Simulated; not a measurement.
With the unnamed program at the PBEsol level (PAW), AlRu in the CsCl type structure (Pm-3m) relaxes to a = 2.976 Å. Against the elements it lies at -0.62 eV/atom, with no fitted shifts.

Electronic character: metallic (no gap). Gap from PBEsol with spin–orbit coupling: none (metallic).

The bulk modulus is 219 GPa. The relaxed-ion elastic constants in GPa are C11 = 340, C12 = 159, C44 = 136. The elastic constants imply a Debye temperature near 531 K.

Measured, for comparison: ΔH_f (eV/atom) -0.64 [room temperature; 298 K; as given in Amanda Wang, Ryan Kingsbury, Matthew McDermott et al., Scientific Reports (2021), doi:10.1038/s41598-021-94550-5] against -0.62. The calculation is for a static lattice.

Symmetry was held in the PBEsol relaxation. No spin polarisation was allowed. As this level gives no gap, shear constants depend on the k-mesh and smearing (Fermi–Dirac, 0.1 eV here). The references are the lowest solids computed at this level, not always the standard phases. Scalar-relativistic: spin–orbit coupling is off unless named, which matters more the heavier the elements.

Potentials: the later of the program's two PAW sets.
